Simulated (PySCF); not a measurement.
PySCF input (M06-2X/def2-TZVPD):

```python
from pyscf import gto, scf, dft

mol = gto.M(
    atom='''
    O     0.39958647    1.19705172    0.49062668
    C     0.16077201    0.04986817    0.01460440
    N     0.99490316   -0.87693290   -0.41154964
    C    -1.32751809   -0.33678506   -0.08884436
    H    -1.84871721    0.39581689   -0.71352551
    H    -1.46283536   -1.33583130   -0.50633873
    H    -1.78317322   -0.28964351    0.90550806
    H     1.93418841   -0.48672424   -0.28437002
    ''',
    basis='def2-tzvpd',
    charge=-1,
    spin=0,
    verbose=4,
)

mf = dft.RKS(mol, xc='m062x').density_fit(auxbasis='def2-universal-jkfit')
mf.grids.level = 4
mf.conv_tol = 1e-9
mf.max_cycle = 100
mf.max_memory = 1500
mf.kernel()
if not mf.converged:
    mf = mf.newton()
    mf.kernel(mf.make_rdm1())
mf.analyze()
```

Output:

```
PySCF version 2.14.0

[INPUT] verbose = 4
[INPUT] num. atoms = 8
[INPUT] num. electrons = 32
[INPUT] charge = -1
[INPUT] spin (= nelec alpha-beta = 2S) = 0
[INPUT] symmetry False subgroup None
[INPUT] Mole.unit = angstrom
[INPUT] Symbol           X                Y                Z      unit          X                Y                Z       unit  Magmom
[INPUT]  1 O      0.399586470000   1.197051720000   0.490626680000 AA    0.755108991382   2.262099907740   0.927150054605 Bohr   0.0
[INPUT]  2 C      0.160772010000   0.049868170000   0.014604400000 AA    0.303815067396   0.094237183633   0.027598316214 Bohr   0.0
[INPUT]  3 N      0.994903160000  -0.876932900000  -0.411549640000 AA    1.880094492864  -1.657163010621  -0.777716106263 Bohr   0.0
[INPUT]  4 C     -1.327518090000  -0.336785060000  -0.088844360000 AA   -2.508645615506  -0.636431526245  -0.167891508112 Bohr   0.0
[INPUT]  5 H     -1.848717210000   0.395816890000  -0.713525510000 AA   -3.493569208670   0.747985517577  -1.348367796791 Bohr   0.0
[INPUT]  6 H     -1.462835360000  -1.335831300000  -0.506338730000 AA   -2.764358195730  -2.524355305622  -0.956841525960 Bohr   0.0
[INPUT]  7 H     -1.783173220000  -0.289643510000   0.905508060000 AA   -3.369709018459  -0.547346907658   1.711162236986 Bohr   0.0
[INPUT]  8 H      1.934188410000  -0.486724240000  -0.284370020000 AA    3.655086368208  -0.919775511787  -0.537381455837 Bohr   0.0

nuclear repulsion = 112.620891624913
number of shells = 73
number of NR pGTOs = 255
number of NR cGTOs = 187
basis = def2-tzvpd
ecp = {}

******** <class 'pyscf.df.df_jk.DFRKS'> ********
method = DFRKS
initial guess = minao
damping factor = 0
level_shift factor = 0
DIIS = <class 'pyscf.scf.diis.CDIIS'>
diis_start_cycle = 1
diis_space = 8
diis_damp = 0
SCF conv_tol = 1e-09
SCF conv_tol_grad = None
SCF max_cycles = 100
direct_scf = False
XC library pyscf.dft.libxc version 7.1.2
    S. Lehtola, C. Steigemann, M. J. T. Oliveira, and M. A. L. Marques,  SoftwareX 7, 1–5 (2018)
XC functionals = m062x
    Y. Zhao and D. G. Truhlar,  Theor. Chem. Acc. 120, 215 (2008)
    Y. Zhao and D. G. Truhlar,  Theor. Chem. Acc. 120, 215 (2008)
radial grids:
    Treutler-Ahlrichs [JCP 102, 346 (1995); DOI:10.1063/1.469408] (M4) radial grids

becke partition: Becke, JCP 88, 2547 (1988); DOI:10.1063/1.454033
pruning grids: <function nwchem_prune>
grids dens level: 4
symmetrized grids: False
atomic radii adjust function: <function treutler_atomic_radii_adjust>
small_rho_cutoff = 0
Set gradient conv threshold to 3.16228e-05
Initial guess from minao.
tot grids = 176184
******** <class 'pyscf.df.df.DF'> ********
auxbasis = def2-universal-jkfit
init E= -208.93852348029
  HOMO = -0.316109169784543  LUMO = -0.00461742062660534  gap/eV = 8.47612
[...]
cycle= 11 E= -208.623643271949  delta_E= -4.09e-10  |g|= 7.22e-06  |ddm|= 0.000143
  HOMO = -0.0752408841952487  LUMO = 0.159772439491957  gap/eV = 6.39504
Extra cycle  E= -208.62364327196  delta_E= -1.09e-11  |g|= 7.32e-06  |ddm|= 3.61e-05
converged SCF energy = -208.62364327196
**** SCF Summaries ****
Total Energy =                        -208.623643271959963
Nuclear Repulsion Energy =             112.620891624912687
One-electron Energy =                 -513.529814021297739
Two-electron Energy =                  192.285279124425102
Two-electron Coulomb Energy =          220.254241502867075
DFT Exchange-Correlation Energy =      -27.968962378441965
HOMO-LUMO gap [eV] =                     6.395038270695757
**** MO energy ****
MO #1   energy= -19.354554604931   occ= 2
MO #2   energy= -14.4840771609429  occ= 2
MO #3   energy= -10.4003481901599  occ= 2
MO #4   energy= -10.3450577101956  occ= 2
MO #5   energy= -0.900327197828204 occ= 2
MO #6   energy= -0.730426748712553 occ= 2
MO #7   energy= -0.618442167338941 occ= 2
MO #8   energy= -0.399783996700148 occ= 2
MO #9   energy= -0.320015099297527 occ= 2
MO #10  energy= -0.308927391015792 occ= 2
MO #11  energy= -0.277034353147656 occ= 2
MO #12  energy= -0.254860576259208 occ= 2
MO #13  energy= -0.211930962000935 occ= 2
MO #14  energy= -0.136417056817091 occ= 2
MO #15  energy= -0.0910722099421117 occ= 2
MO #16  energy= -0.0752408841952487 occ= 2
MO #17  energy= 0.159772439491957  occ= 0
MO #18  energy= 0.178687385576124  occ= 0
MO #19  energy= 0.207814737472367  occ= 0
MO #20  energy= 0.210794372299721  occ= 0
MO #21  energy= 0.224511812585766  occ= 0
MO #22  energy= 0.245898679324526  occ= 0
MO #23  energy= 0.248341879208819  occ= 0
MO #24  energy= 0.262551909827715  occ= 0
MO #25  energy= 0.29909906578715   occ= 0
MO #26  energy= 0.303154566709647  occ= 0
MO #27  energy= 0.312263771914766  occ= 0
MO #28  energy= 0.316571391728712  occ= 0
MO #29  energy= 0.333144751528784  occ= 0
MO #30  energy= 0.373587315460524  occ= 0
MO #31  energy= 0.378056614452776  occ= 0
MO #32  energy= 0.387981163135882  occ= 0
MO #33  energy= 0.388803802971389  occ= 0
MO #34  energy= 0.404220948451201  occ= 0
MO #35  energy= 0.425633283223387  occ= 0
MO #36  energy= 0.443264850144385  occ= 0
MO #37  energy= 0.453389152321253  occ= 0
MO #38  energy= 0.457656276094718  occ= 0
MO #39  energy= 0.46301959588914   occ= 0
MO #40  energy= 0.473363773528591  occ= 0
MO #41  energy= 0.474803145210703  occ= 0
MO #42  energy= 0.475706007123219  occ= 0
MO #43  energy= 0.489618441255189  occ= 0
MO #44  energy= 0.507448388317648  occ= 0
MO #45  energy= 0.525140364216777  occ= 0
MO #46  energy= 0.556485022993861  occ= 0
MO #47  energy= 0.562306188751265  occ= 0
MO #48  energy= 0.564925806980414  occ= 0
MO #49  energy= 0.57387355201766   occ= 0
MO #50  energy= 0.588668518432364  occ= 0
MO #51  energy= 0.594940964448803  occ= 0
MO #52  energy= 0.605397765220154  occ= 0
MO #53  energy= 0.613534304091331  occ= 0
MO #54  energy= 0.633416004623828  occ= 0
MO #55  energy= 0.679028195182148  occ= 0
MO #56  energy= 0.693327587489295  occ= 0
MO #57  energy= 0.694299234465553  occ= 0
MO #58  energy= 0.717013807367507  occ= 0
MO #59  energy= 0.728265975214793  occ= 0
MO #60  energy= 0.729562185064972  occ= 0
MO #61  energy= 0.754339052030926  occ= 0
MO #62  energy= 0.773372342847556  occ= 0
MO #63  energy= 0.775906348832695  occ= 0
MO #64  energy= 0.800626854540754  occ= 0
MO #65  energy= 0.819647578304976  occ= 0
MO #66  energy= 0.836312598418036  occ= 0
MO #67  energy= 0.874528716606455  occ= 0
MO #68  energy= 0.878881241246426  occ= 0
MO #69  energy= 0.882778168640484  occ= 0
MO #70  energy= 0.895794565920482  occ= 0
MO #71  energy= 0.907746377402034  occ= 0
MO #72  energy= 0.929125061727213  occ= 0
MO #73  energy= 0.940891023442981  occ= 0
MO #74  energy= 0.968922727256056  occ= 0
MO #75  energy= 0.98130512965613   occ= 0
MO #76  energy= 1.0056873274977    occ= 0
MO #77  energy= 1.0385390543251    occ= 0
MO #78  energy= 1.08760780243277   occ= 0
MO #79  energy= 1.10198416937527   occ= 0
MO #80  energy= 1.10935296383922   occ= 0
MO #81  energy= 1.14007718409007   occ= 0
MO #82  energy= 1.15954181353082   occ= 0
MO #83  energy= 1.21992023031331   occ= 0
MO #84  energy= 1.27110978547116   occ= 0
MO #85  energy= 1.30301868217509   occ= 0
MO #86  energy= 1.35202443035867   occ= 0
MO #87  energy= 1.35741609888902   occ= 0
MO #88  energy= 1.42528096386296   occ= 0
MO #89  energy= 1.45665170880511   occ= 0
MO #90  energy= 1.45721621638791   occ= 0
MO #91  energy= 1.50963176622919   occ= 0
MO #92  energy= 1.63344203803195   occ= 0
MO #93  energy= 1.63500002098812   occ= 0
MO #94  energy= 1.66539355527346   occ= 0
MO #95  energy= 1.81864098782971   occ= 0
MO #96  energy= 1.82028591524273   occ= 0
MO #97  energy= 1.8313232133632    occ= 0
MO #98  energy= 1.89104495336267   occ= 0
MO #99  energy= 1.95773205407325   occ= 0
MO #100 energy= 1.9860628010279    occ= 0
MO #101 energy= 1.99155062245697   occ= 0
MO #102 energy= 1.99856021814919   occ= 0
MO #103 energy= 2.05853410791918   occ= 0
MO #104 energy= 2.09143298368382   occ= 0
MO #105 energy= 2.11979800402355   occ= 0
MO #106 energy= 2.13021669364003   occ= 0
MO #107 energy= 2.21283783569205   occ= 0
[...]
```

It need not be the lowest isomer of its formula. Whether it binds its extra electron was not tested at this geometry.
